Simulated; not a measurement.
**MgF+ (singlet): correlated methods under varied settings at distance F1–Mg2 = 3.118 Å**

What do other methods and options give for MgF+ (singlet) at this geometry, and how long do they take?

Program: an electronic-structure code, Gaussian basis. Level of theory: the settings change from run to run. These are calculated values, not measurements.

41 further runs of the same task are left out: 22 for a known fault of the program, 15 that didn't finish, 4 set aside as unsound or not needed. Runs told in other sessions of the task aren't counted.

## (1) The geometry

The geometry derives from a PBE0/def2-TZVP stationary point (not a proven minimum). One bond is set to the value named and the two fragments are kept rigid.

2 atoms, charge 1, spin multiplicity 1.

Atoms are counted from 1 here; the program's logs count them from 0.

No contacts short enough for the rule that draws bonds.

## (2) NEVPT4(SD)(4,7)/def2-SVP

in.yaml reads:

```yaml
crystal:
  periodic: [false, false, false]
  atoms:
    - {symbol: F, position_ang: [0.000000, 0.000000, 0.000000]}
    - {symbol: Mg, position_ang: [0.000000, 0.000000, 3.118000]}
basis:
  gaussian: {orbitals: def2-SVP}
total_charge: 1
correlation: {method: fic_nevpt4_sd, electrons: outside_noble_gas, active_space: {window: {electrons: 4, orbitals: 7}, states: [{multiplicity: 1, weights: [1, 1, 0.5, 1]}]}}
```

The run is started by

```bash
$ dft run in.yaml --threads 1 --pin off --events-out ev --progress --plain --max-ram 2393MiB
```

What it wrote:

```text
Functional definition: HF
  name "HF"
  cite "Fock, Z. Phys. 61, 126 (1930) doi:10.1007/BF01340294"
  parent pbe
  exchange = exact_x
  correlation = 0
447 factors; integrals over basis functions are off by at most 1.2e-7 eV
mean field evaluation 1: about -8109.3763 eV, gradient 8.2e1 eV
mean field evaluation 2: about -8109.3725 eV, gradient 8.2e1 eV
mean field evaluation 4: about -8112.1507 eV, gradient 7.1e1 eV
mean field evaluation 8: about -8121.2996 eV, gradient 3.0e0 eV
mean field evaluation 16: about -8121.3218 eV, gradient 4.6e-5 eV
mean field evaluation 32: about -8121.2160 eV, gradient 5.2e0 eV
mean field -8121.32181874 eV, -298.4530720091 hartree, gradient 1.4e-6 eV, S^2 0.000000; 1 other end points of the search recorded, 0 dependent functions left out; unrestricted orbitals would lower it
reference -8121.32181874 eV, -298.4530720091 hartree; 10, 10 occupied and 22, 22 virtual orbitals, 447 factors
state -8125.23698106 eV, -298.5969515704 hartree
state -8125.22944356 eV, -298.5966745726 hartree
state -8121.84507703 eV, -298.4723013966 hartree
state -8121.12275768 eV, -298.4457566500 hartree
state -8125.23698106 eV, -298.5969515704 hartree; corrected -8128.96683384 eV, -298.7340211321 hartree
state -8125.22944356 eV, -298.5966745726 hartree; corrected -8128.92154197 eV, -298.7323566865 hartree
state -8121.84507703 eV, -298.4723013966 hartree; corrected -8125.99676861 eV, -298.6248732480 hartree
state -8121.12275768 eV, -298.4457566500 hartree; corrected -8124.81440514 eV, -298.5814221919 hartree
Total energy: -8127.34319007 eV, -298.6743533241 hartree
```

Wall time 3 s (1 thread of AMD EPYC 7B13, shared host).

From the report: 133 determinants; active occupations (of the averaged states) 1.65, 1.42, 0.56, 0.29, 0.07, 0.01, 0.01.

## (3) CASSCF(6,4)/cc-pVDZ

in.yaml reads:

```yaml
crystal:
  periodic: [false, false, false]
  atoms:
    - {symbol: F, position_ang: [0.000000, 0.000000, 0.000000]}
    - {symbol: Mg, position_ang: [0.000000, 0.000000, 3.118000]}
basis:
  gaussian: {orbitals: cc-pVDZ}
total_charge: 1
correlation: {active_space: {window: {electrons: 6, orbitals: 4}}}
output: {forces: true}
```

Launched as before.

What it wrote:

```text
Functional definition: HF
  name "HF"
  cite "Fock, Z. Phys. 61, 126 (1930) doi:10.1007/BF01340294"
  parent pbe
  exchange = exact_x
  correlation = 0
291 factors; integrals over basis functions are off by at most 1.2e-3 eV
mean field evaluation 1: about -8113.6265 eV, gradient 8.3e1 eV
mean field evaluation 2: about -8113.6269 eV, gradient 8.3e1 eV
mean field evaluation 4: about -8116.8793 eV, gradient 6.9e1 eV
mean field evaluation 8: about -8125.5428 eV, gradient 4.3e0 eV
mean field evaluation 16: about -8125.5826 eV, gradient 7.8e-7 eV
mean field evaluation 32: about -8125.5381 eV, gradient 4.3e0 eV
mean field -8125.58263622 eV, -298.6096541634 hartree, gradient 2.7e-6 eV, S^2 0.000000; 1 other end points of the search recorded, 0 dependent functions left out
reference -8125.58263622 eV, -298.6096541634 hartree; 10, 10 occupied and 22, 22 virtual orbitals, 291 factors
state -8129.12215195 eV, -298.7397289671 hartree
the orbitals are reached from those of the next higher spin: the first search ends at -8129.10482963 eV, -298.7390923837 hartree
the calculation of the forces begins
Total energy: -8129.12215195 eV, -298.7397289671 hartree
Atom 0 at     0.000000     0.000000     0.000000 Å, force     0.000000     0.000000     0.032865 eV/Å
Atom 1 at     0.000000     0.000000     3.118000 Å, force    -0.000000    -0.000000    -0.032865 eV/Å
Dipole moment:     0.000000    -0.000000     1.209737 e Å
```

Wall time 0.88 s (1 thread of AMD EPYC 7B13, shared host).

From the report: 16 determinants; active occupations 2.00, 2.00, 1.00, 1.00.

## (4) CCSDT(Q)/B on RHF/def2-SVP

in.yaml reads:

```yaml
crystal:
  periodic: [false, false, false]
  atoms:
    - {symbol: F, position_ang: [0.000000, 0.000000, 0.000000]}
    - {symbol: Mg, position_ang: [0.000000, 0.000000, 3.118000]}
basis:
  gaussian: {orbitals: def2-SVP}
total_charge: 1
magnetization: {spin_polarized: false}
correlation: {method: ccsdt_q_b, electrons: outside_noble_gas, diis_vectors: 12}
scf: {omitted_lower_state_checks: [cluster_reference]}
```

Same command.

What it wrote:

```text
Functional definition: HF
  name "HF"
  cite "Fock, Z. Phys. 61, 126 (1930) doi:10.1007/BF01340294"
  parent pbe
  exchange = exact_x
  correlation = 0
these checks for a lower state are left out or cut short: cluster_reference
447 factors; integrals over basis functions are off by at most 1.2e-7 eV
mean field evaluation 1: about -8109.3763 eV, gradient 8.2e1 eV
mean field evaluation 2: about -8109.3725 eV, gradient 8.2e1 eV
mean field evaluation 4: about -8112.1507 eV, gradient 7.1e1 eV
mean field evaluation 8: about -8121.2996 eV, gradient 3.0e0 eV
mean field evaluation 16: about -8121.3218 eV, gradient 4.6e-5 eV
mean field evaluation 32: about -8121.2160 eV, gradient 5.2e0 eV
mean field -8121.32181874 eV, -298.4530720091 hartree, gradient 1.4e-6 eV, S^2 0.000000; 1 other end points of the search recorded, 0 dependent functions left out; unrestricted orbitals would lower it
6 core orbitals not correlated: weight in the atoms' cores, before any rotation towards them, 1.000 or more for the frozen orbitals, at most 0.000 for the correlated occupied ones
reference -8121.32181874 eV, -298.4530720091 hartree; 4, 4 occupied and 22, 22 virtual orbitals, 447 factors
second order -6.83879189 eV of doubles, -0.00000000 eV of singles
cycle   1  -6.11798041 eV  change    2.9e-1 eV  update   2.3e-1
cycle   2  -7.08066615 eV  change   -9.6e-1 eV  update   2.2e-1
cycle   3  -6.47086205 eV  change    6.1e-1 eV  update   3.0e-1
cycle   4  -7.59306173 eV  change    -1.1e0 eV  update   3.5e-1
cycle   5  -6.35682083 eV  change     1.2e0 eV  update   4.8e-1
cycle   6  -8.13818008 eV  change    -1.8e0 eV  update   6.5e-1
cycle   7  -5.70503812 eV  change     2.4e0 eV  update   9.1e-1
cycle   8  0.00000000 eV  change     5.7e0 eV  update    1.3e0  0.02 s: diverged, restarted
cycle   9  -6.25807677 eV  change    -6.3e0 eV  update   2.9e-1
cycle  10  -6.15571447 eV  change    1.0e-1 eV  update   1.9e-1
cycle  11  -6.91459996 eV  change   -7.6e-1 eV  update   1.6e-1
cycle  12  -6.62401003 eV  change    2.9e-1 eV  update   2.0e-1
cycle  13  -7.29500756 eV  change   -6.7e-1 eV  update   1.9e-1
cycle  14  -6.79232152 eV  change    5.0e-1 eV  update   2.4e-1
cycle  15  -7.60640771 eV  change   -8.1e-1 eV  update   2.7e-1
cycle  16  -6.78699252 eV  change    8.2e-1 eV  update   3.5e-1
cycle  17  -7.81700596 eV  change    -1.0e0 eV  update   4.0e-1
cycle  18  -6.84087729 eV  change    9.8e-1 eV  update   4.4e-1
cycle  19  -7.95785142 eV  change    -1.1e0 eV  update   5.0e-1
cycle  20  -6.82141695 eV  change     1.1e0 eV  update   5.7e-1
cycle  21  -8.10006729 eV  change    -1.3e0 eV  update   6.8e-1
cycle  22  -6.73411898 eV  change     1.4e0 eV  update   8.0e-1
cycle  23  -8.10349621 eV  change    -1.4e0 eV  update   8.6e-1
cycle  24  -6.94315176 eV  change     1.2e0 eV  update   8.5e-1
cycle  25  -8.03126249 eV  change    -1.1e0 eV  update   8.5e-1
cycle  26  -7.06835243 eV  change    9.6e-1 eV  update   8.7e-1
cycle  27  -7.98672632 eV  change   -9.2e-1 eV  update   9.1e-1
cycle  28  -7.14677968 eV  change    8.4e-1 eV  update   9.6e-1
cycle  29  -7.96402717 eV  change   -8.2e-1 eV  update    1.0e0
cycle  30  -7.30577964 eV  change    6.6e-1 eV  update   9.8e-1
cycle  31  -7.79316120 eV  change   -4.9e-1 eV  update   8.2e-1
cycle  32  -7.44330985 eV  change    3.5e-1 eV  update   7.3e-1
cycle  33  -7.71307350 eV  change   -2.7e-1 eV  update   6.4e-1
cycle  34  -7.51539420 eV  change    2.0e-1 eV  update   5.8e-1
cycle  35  -7.67478872 eV  change   -1.6e-1 eV  update   5.2e-1
cycle  36  -7.55542068 eV  change    1.2e-1 eV  update   4.8e-1
cycle  37  -7.65573083 eV  change   -1.0e-1 eV  update   4.4e-1
cycle  38  -7.57913364 eV  change    7.7e-2 eV  update   4.1e-1
cycle  39  -7.64592193 eV  change   -6.7e-2 eV  update   3.8e-1
cycle  40  -7.59398570 eV  change    5.2e-2 eV  update   3.5e-1
cycle  41  -7.64072772 eV  change   -4.7e-2 eV  update   3.2e-1
cycle  42  -7.60373481 eV  change    3.7e-2 eV  update   3.0e-1
cycle  43  -7.63789742 eV  change   -3.4e-2 eV  update   2.8e-1
cycle  44  -7.61039382 eV  change    2.8e-2 eV  update   2.6e-1
cycle  45  -7.63629842 eV  change   -2.6e-2 eV  update   2.4e-1
cycle  46  -7.61509910 eV  change    2.1e-2 eV  update   2.3e-1
cycle  47  -7.63534656 eV  change   -2.0e-2 eV  update   2.1e-1
cycle  48  -7.61852173 eV  change    1.7e-2 eV  update   2.0e-1
cycle  49  -7.63473631 eV  change   -1.6e-2 eV  update   1.8e-1
cycle  50  -7.62107375 eV  change    1.4e-2 eV  update   1.7e-1
cycle  51  -7.63430724 eV  change   -1.3e-2 eV  update   1.6e-1
cycle  52  -7.62301705 eV  change    1.1e-2 eV  update   1.5e-1
cycle  53  -7.63397559 eV  change   -1.1e-2 eV  update   1.4e-1
cycle  54  -7.62452330 eV  change    9.5e-3 eV  update   1.3e-1
cycle  55  -7.63369829 eV  change   -9.2e-3 eV  update   1.2e-1
cycle  56  -7.62570836 eV  change    8.0e-3 eV  update   1.1e-1
cycle  57  -7.63345380 eV  change   -7.7e-3 eV  update   1.0e-1
cycle  58  -7.62665248 eV  change    6.8e-3 eV  update   9.7e-2
cycle  59  -7.63323174 eV  change   -6.6e-3 eV  update   9.0e-2
cycle  60  -7.62741263 eV  change    5.8e-3 eV  update   8.4e-2
cycle  61  -7.63302738 eV  change   -5.6e-3 eV  update   7.8e-2
cycle  62  -7.62803015 eV  change    5.0e-3 eV  update   7.3e-2
cycle  63  -7.63283869 eV  change   -4.8e-3 eV  update   6.8e-2
cycle  64  -7.62853562 eV  change    4.3e-3 eV  update   6.3e-2
cycle  65  -7.63266480 eV  change   -4.1e-3 eV  update   5.9e-2
cycle  66  -7.62895208 eV  change    3.7e-3 eV  update   5.5e-2
cycle  67  -7.63250525 eV  change   -3.6e-3 eV  update   5.1e-2
cycle  68  -7.62929716 eV  change    3.2e-3 eV  update   4.8e-2
cycle  69  -7.63235962 eV  change   -3.1e-3 eV  update   4.5e-2
cycle  70  -7.62958450 eV  change    2.8e-3 eV  update   4.2e-2
cycle  71  -7.63222741 eV  change   -2.6e-3 eV  update   3.9e-2
cycle  72  -7.62982480 eV  change    2.4e-3 eV  update   3.6e-2
cycle  73  -7.63210800 eV  change   -2.3e-3 eV  update   3.4e-2
cycle  74  -7.63002655 eV  change    2.1e-3 eV  update   3.2e-2
cycle  75  -7.63200065 eV  change   -2.0e-3 eV  update   2.9e-2
cycle  76  -7.63019650 eV  change    1.8e-3 eV  update   2.7e-2
cycle  77  -7.63190454 eV  change   -1.7e-3 eV  update   2.6e-2
cycle  78  -7.63109516 eV  change    8.1e-4 eV  update   2.4e-2
cycle  79  -7.63110072 eV  change   -5.6e-6 eV  update   2.5e-5
cycle  80  -7.63119076 eV  change   -9.0e-5 eV  update   1.1e-5
cycle  81  -7.63119122 eV  change   -4.6e-7 eV  update   2.6e-6
cycle  82  -7.63119115 eV  change    7.1e-8 eV  update   9.4e-7
cycle  83  -7.63119101 eV  change    1.3e-7 eV  update   3.5e-7
cycle  84  -7.63119088 eV  change    1.3e-7 eV  update   4.8e-7
cycle  85  -7.63119085 eV  change    3.2e-8 eV  update   3.9e-7
perturbative correction -0.02581638 eV, -0.0009487345 hartree
WARN: these amplitudes may be one of several solutions (largest doubles amplitude 0.67, level shift 7.87 eV)
Total energy: -8128.97882597 eV, -298.7344618346 hartree
Checks for a lower state left out: cluster_reference
```

It took 6 s on 1 thread of AMD EPYC 7B13, shared host.

From the report: correlation -7.6570 eV; T1 0.146; largest double amplitude 0.67. The report flags that the cluster equations may have other roots.

## (5) CCSD(T) on UHF/cc-pVDZ

in.yaml reads:

```yaml
crystal:
  periodic: [false, false, false]
  atoms:
    - {symbol: F, position_ang: [0.000000, 0.000000, 0.000000]}
    - {symbol: Mg, position_ang: [0.000000, 0.000000, 3.118000]}
basis:
  gaussian: {orbitals: cc-pVDZ}
total_charge: 1
magnetization: {spin_polarized: true, initial_magnetization: 0}
hamiltonian: {pseudopotentials: {relativity: scalar}}
correlation: {method: ccsd_t, electrons: valence}
scf: {omitted_lower_state_checks: [cluster_reference]}
```

The command is unchanged.

What it wrote:

```text
Functional definition: HF
  name "HF"
  cite "Fock, Z. Phys. 61, 126 (1930) doi:10.1007/BF01340294"
  parent pbe
  exchange = exact_x
  correlation = 0
these checks for a lower state are left out or cut short: cluster_reference
291 factors; integrals over basis functions are off by at most 1.2e-3 eV
mean field evaluation 1: about -8123.4020 eV, gradient 5.9e1 eV
mean field evaluation 2: about -8123.4024 eV, gradient 5.9e1 eV
mean field evaluation 4: about -8126.6266 eV, gradient 4.9e1 eV
mean field evaluation 8: about -8135.3366 eV, gradient 3.1e0 eV
mean field evaluation 16: about -8135.3780 eV, gradient 2.8e-3 eV
mean field evaluation 32: about -8138.9273 eV, gradient 2.7e-1 eV
mean field evaluation 64: about -8139.0384 eV, gradient 2.7e-6 eV
mean field evaluation 96: about -8138.9972 eV, gradient 2.8e0 eV
mean field evaluation 128: about -8138.9873 eV, gradient 1.4e-1 eV
mean field evaluation 160: about -8134.7824 eV, gradient 1.7e0 eV
mean field evaluation 192: about -8138.8590 eV, gradient 4.6e0 eV
mean field -8139.03844952 eV, -299.1041461816 hartree, gradient 1.5e-6 eV, S^2 1.002379; 12 other end points of the search recorded, 0 dependent functions left out
2 core orbitals not correlated: weight in the atoms' cores, before any rotation towards them, 1.000 or more for the frozen orbitals, at most 0.000 for the correlated occupied ones
reference -8139.03844952 eV, -299.1041461816 hartree; 8, 8 occupied and 22, 22 virtual orbitals, 291 factors
second order -3.95116414 eV of doubles, -0.00000000 eV of singles
cycle   1  -4.18395306 eV  change   -2.3e-1 eV  update   2.5e-2
cycle   2  -4.24075494 eV  change   -5.7e-2 eV  update   7.2e-3
cycle   3  -4.25262699 eV  change   -1.2e-2 eV  update   3.8e-3
cycle   4  -4.25277955 eV  change   -1.5e-4 eV  update   1.5e-3
cycle   5  -4.25218684 eV  change    5.9e-4 eV  update   7.1e-4
cycle   6  -4.25238483 eV  change   -2.0e-4 eV  update   3.7e-4
cycle   7  -4.25250912 eV  change   -1.2e-4 eV  update   2.2e-4
cycle   8  -4.25249317 eV  change    1.6e-5 eV  update   1.5e-4
cycle   9  -4.25247528 eV  change    1.8e-5 eV  update   1.3e-4
cycle  10  -4.25246718 eV  change    8.1e-6 eV  update   1.1e-4
cycle  11  -4.25246676 eV  change    4.2e-7 eV  update   8.4e-5
cycle  12  -4.25249302 eV  change   -2.6e-5 eV  update   6.6e-5
cycle  13  -4.25250660 eV  change   -1.4e-5 eV  update   4.8e-5
cycle  14  -4.25250620 eV  change    4.0e-7 eV  update   2.5e-5
cycle  15  -4.25249894 eV  change    7.3e-6 eV  update   1.3e-5
perturbative correction -0.02963743 eV, -0.0010891555 hartree
Total energy: -8143.32058589 eV, -299.2615117906 hartree
Relativity: scalar
Checks for a lower state left out: cluster_reference
```

Wall time 1.4 s (1 thread of AMD EPYC 7B13, shared host).

From the report: ⟨S²⟩ of the determinant 1.002 (pure singlet: 0.00); correlation -4.2821 eV; T1 0.004; largest double amplitude 0.05. The determinant of CCSD(T) (⟨S²⟩ 1.00) is far from a pure spin state, so its energy mixes those of several spin states; high orders of coupled cluster remove much of that, low ones don't.

## (6) CISD/cc-pVDZ

in.yaml reads:

```yaml
crystal:
  periodic: [false, false, false]
  atoms:
    - {symbol: F, position_ang: [0.000000, 0.000000, 0.000000]}
    - {symbol: Mg, position_ang: [0.000000, 0.000000, 3.118000]}
basis:
  gaussian: {orbitals: cc-pVDZ, fitting: {mean_field: def2-universal-jkfit}}
total_charge: 1
correlation: {active_space: {ras: {orbitals: [10, 0, 22], electrons: 20, max_holes: 2, max_particles: 2}, fixed_orbitals: true}}
scf: {lower_state_search: off}
output: {forces: true}
```

The command is unchanged.

What it wrote:

```text
Functional definition: HF
  name "HF"
  cite "Fock, Z. Phys. 61, 126 (1930) doi:10.1007/BF01340294"
  parent pbe
  exchange = exact_x
  correlation = 0
these checks for a lower state are left out or cut short: starts, cluster_reference, orbital_swaps, neighbouring_geometries, increment
189 factors; integrals over basis functions are off by at most 2.8e-1 eV
mean field evaluation 1: about -8113.6202 eV, gradient 8.3e1 eV
mean field evaluation 2: about -7831.1503 eV, gradient 1.5e2 eV
mean field evaluation 4: about -8124.6510 eV, gradient 6.2e0 eV
mean field evaluation 8: about -8125.5770 eV, gradient 4.7e-1 eV
mean field -8125.58227566 eV, -298.6096409128 hartree, gradient 6.2e-7 eV, S^2 0.000000; 0 other end points of the search recorded, 0 dependent functions left out
reference -8125.58227566 eV, -298.6096409128 hartree; 10, 10 occupied and 22, 22 virtual orbitals, 189 factors
state -8132.25591295 eV, -298.8548925599 hartree
the calculation of the forces begins
Total energy: -8132.25591295 eV, -298.8548925599 hartree
Atom 0 at     0.000000     0.000000     0.000000 Å, force     0.000000     0.000000     1.683119 eV/Å
Atom 1 at     0.000000     0.000000     3.118000 Å, force    -0.000000    -0.000000    -1.683119 eV/Å
Dipole moment:     0.000000    -0.000000     1.979946 e Å
Checks for a lower state left out: starts, cluster_reference, orbital_swaps, neighbouring_geometries, increment
```

Run time: 2.1 s. Hardware: 1 thread of AMD EPYC 7B13, shared host.

From the report: 18,901 determinants.

## (7) CCSD/def2-mTZVP

in.yaml reads:

```yaml
crystal:
  periodic: [false, false, false]
  atoms:
    - {symbol: F, position_ang: [0.000000, 0.000000, 0.000000]}
    - {symbol: Mg, position_ang: [0.000000, 0.000000, 3.118000]}
basis:
  gaussian: {orbitals: def2-mTZVP, point_charges: [{charge: 1.00, position_ang: [2.950, 0.409, 0.810]}]}
total_charge: 1
magnetization: {spin_polarized: false}
hamiltonian: {xc: {name: r2SCAN}}
correlation: {method: ccsd, electrons: valence}
output: {forces: true}
```

Same command.

What it wrote:

```text
Functional definition: r2SCAN
  name "r2SCAN"
  cite "Furness, Kaplan, Ning, Perdew & Sun, J. Phys. Chem. Lett. 11, 8208 (2020) doi:10.1021/acs.jpclett.0c02405"
  cite "Furness, Kaplan, Ning, Perdew & Sun, J. Phys. Chem. Lett. 11, 9248 (2020) doi:10.1021/acs.jpclett.0c03077"
  parent r2scan
  parameter k0 = 0.174
  parameter k1 = 0.065
  parameter a1 = 4.9479
  exchange = r2scan_x(k0 = k0, k1 = k1, a1 = a1)
  correlation = r2scan_c
292 factors; integrals over basis functions are off by at most 3.1e-4 eV
mean field evaluation 1: about -8122.4763 eV, gradient 1.2e2 eV
mean field evaluation 2: about -8122.4674 eV, gradient 1.2e2 eV
mean field evaluation 4: about -8129.6442 eV, gradient 9.5e1 eV
mean field evaluation 8: about -8145.6846 eV, gradient 8.4e0 eV
mean field evaluation 16: about -8145.9949 eV, gradient 3.5e-1 eV
mean field evaluation 32: about -8145.9952 eV, gradient 3.6e-1 eV
mean field -8145.99639627 eV, -299.3598460082 hartree, gradient 1.5e-6 eV, S^2 0.000000; 2 other end points of the search recorded, 0 dependent functions left out; unrestricted orbitals would lower it
mean field evaluation 64: about -8123.1909 eV, gradient 1.5e1 eV
unrestricted determinant -8126.40486470 eV, -298.6398705029 hartree, S^2 1.0035
2 core orbitals not correlated: weight in the atoms' cores, before any rotation towards them, 1.000 or more for the frozen orbitals, at most 0.000 for the correlated occupied ones
reference -8123.07351779 eV, -298.5174457618 hartree; 8, 8 occupied and 23, 23 virtual orbitals, 292 factors
second order -9.93914975 eV of doubles, -0.44671758 eV of singles
cycle   1  -8.73814260 eV  change    1.6e-1 eV  update   1.1e-1
cycle   2  -9.10815389 eV  change   -3.7e-1 eV  update   5.2e-2
cycle   3  -9.10952795 eV  change   -1.4e-3 eV  update   4.3e-2
cycle   4  -9.33946960 eV  change   -2.3e-1 eV  update   3.3e-2
cycle   5  -9.36627087 eV  change   -2.7e-2 eV  update   1.6e-2
cycle   6  -9.36942273 eV  change   -3.2e-3 eV  update   7.8e-3
cycle   7  -9.37358424 eV  change   -4.2e-3 eV  update   3.7e-3
cycle   8  -9.37703389 eV  change   -3.4e-3 eV  update   1.5e-3
cycle   9  -9.37635414 eV  change    6.8e-4 eV  update   6.8e-4
cycle  10  -9.37643457 eV  change   -8.0e-5 eV  update   4.1e-4
cycle  11  -9.37699861 eV  change   -5.6e-4 eV  update   3.5e-4
cycle  12  -9.37674230 eV  change    2.6e-4 eV  update   3.2e-4
cycle  13  -9.37641047 eV  change    3.3e-4 eV  update   2.9e-4
cycle  14  -9.37660141 eV  change   -1.9e-4 eV  update   1.4e-4
cycle  15  -9.37684010 eV  change   -2.4e-4 eV  update   6.8e-5
cycle  16  -9.37685001 eV  change   -9.9e-6 eV  update   2.4e-5
cycle  17  -9.37682658 eV  change    2.3e-5 eV  update   8.5e-6
cycle  18  -9.37681834 eV  change    8.2e-6 eV  update   3.1e-6
cycle  19  -9.37682260 eV  change   -4.3e-6 eV  update   1.4e-6
cycle  20  -9.37682183 eV  change    7.7e-7 eV  update   7.3e-7
cycle  21  -9.37682159 eV  change    2.3e-7 eV  update   3.0e-7
cycle  22  -9.37682070 eV  change    8.9e-7 eV  update   2.0e-7
WARN: the results are in doubt because among natural orbitals full CI differs from the method by -0.099 eV
the calculation of the forces begins
Total energy: -8132.45033849 eV, -298.8620375667 hartree
Atom 0 at     0.000000     0.000000     0.000000 Å, force     0.418217     0.057983     1.606869 eV/Å
Atom 1 at     0.000000     0.000000     3.118000 Å, force    -0.861353    -0.119421    -0.818138 eV/Å
Dipole moment:    -0.146423    -0.020301     2.171733 e Å
In doubt: among natural orbitals full CI differs from the method by -0.099 eV
```

Run time: 2.8 s. Hardware: 1 thread of AMD EPYC 7B13, shared host.

From the report: correlation -9.3768 eV; T1 0.028; largest double amplitude 0.37. The orbitals are Kohn-Sham ones, so correlation energy and T1 don't compare with those on Hartree-Fock orbitals. Mind the lines of doubt at the end of the log.

[end of part 1 of 2]
